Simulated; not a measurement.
# Computed properties of HoN

HoN:
```yaml
crystal:
  lattice:
    - [0.00000, 2.42722, 2.42722]
    - [2.42722, 0.00000, 2.42722]
    - [2.42722, 2.42722, 0.00000]
  atoms:
    - { symbol: Ho, position: [0.00000, 0.00000, 0.00000] }
    - { symbol: N, position: [0.50000, 0.50000, 0.50000] }
```
The run is spin-polarised; directions of the spins, atom by atom: ↑ 0.

Space group Fm-3m (No. 225), rock salt; conventional cell a = b = c = 4.8544 Å, α = β = γ = 90.00°.

Method: plane-wave PAW r²SCAN. Structure relaxed to zero pressure with the same functional. Other levels are named where they apply.

### Cell and energy

```json
{
  "volume_per_atom": "14.30 Å³",
  "density": "10.39 g/cm³"
}
```

### Electronic structure

```json
{
 "electronic_character": "no gap, with almost no states at the Fermi level (zero-gap or semimetallic)",
 "Density of states at the Fermi level": "0.00 states/eV per atom (mean over ±0.08 eV)"
}
```

### Magnetism

```json
{
  "magnetic_order": "ferromagnetic",
  "net_moment": "2.00 μB per atom"
}
```

Measured values beside these (the calculation is for a static lattice, so differences also hold thermal and zero-point effects unless the basis says static lattice):

| quantity | measured | r²SCAN | basis and source |
|---|---|---|---|
| gap (eV) | 1.48 | 0.00 (no spin–orbit coupling) | optical gap; temperature not stated; as given in Anna Galler, Leonid V Pourovskii, New Journal of Physics (2022), arXiv:2112.11076 |

The workflow started from an entry of the Crystallography Open Database (COD). Its standing as an ambient phase is unchecked. The cell was relaxed with r²SCAN under the symmetry of its start; its stability against distortions is not shown here. Spin order of the final state: ferromagnetic, the only order run, not a proven ground state. The cell computed holds one magnetic atom, so no antiferromagnetic order was within reach. Caveat: open 4f shells can settle in a state that is not the lowest. Other orbital occupations within this spin state were not tried. No Hubbard U is applied. Scalar-relativistic: spin–orbit coupling is off unless named, which matters more the heavier the elements.

Potentials: the later of the program's two PAW sets.
